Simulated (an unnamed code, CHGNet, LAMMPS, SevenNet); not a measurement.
# How well does each level of theory give the vacancy formation energy of fcc Pb?

Reference value: 0.58 eV (measured, not corrected to a static lattice, monovacancy; as tabulated in Garrity and Choudhary (2023), arXiv:2112.11585).

**Question.** What do Lennard-Jones jacobson2022, CHGNet 0.3.0, SevenNet-0, SevenNet-l3i5, PBE, r²SCAN give, and how far is each from the reference?

**Answer.** 
```csv
level (code),value (eV),difference (eV)
Lennard-Jones jacobson2022 (LAMMPS),1.98,+1.40
CHGNet 0.3.0 (CHGNet),0.13,-0.45
SevenNet-0 (SevenNet),0.26,-0.32
SevenNet-l3i5 (SevenNet),0.27,-0.31
PBE (unnamed code),0.36,-0.22
r²SCAN (unnamed code),0.31,-0.27
```

Leaving aside Lennard-Jones jacobson2022, a pair potential fitted to the lattice constant and cohesive energy, not to vacancies, and the farthest off of all (+1.40 eV): Of the other levels PBE (-0.22 eV) comes nearest. Farthest off: CHGNet 0.3.0 (-0.45 eV). All 5 levels lie below the reference.

Density-functional levels without +SOC have no spin–orbit coupling. Sites in the supercell: Lennard-Jones jacobson2022 108, CHGNet 0.3.0 108, SevenNet-0 108, SevenNet-l3i5 108, PBE 256, r²SCAN 256. Each level is taken at its own relaxed cell. The unnamed code's density-functional and Hartree–Fock values are scalar-relativistic unless marked +SOC, with PAW data made under PBE.

Empirical potentials (Lennard-Jones jacobson2022) are fitted to chosen data, which need not cover the solid at hand: agreement can be built in, and what lay outside the fit can be far off. Machine-learned potentials (CHGNet 0.3.0, SevenNet-0, SevenNet-l3i5) are trained on DFT data, which may include these solids.

Differences are worked out from the printed values.

The unnamed code is an electronic-structure program.
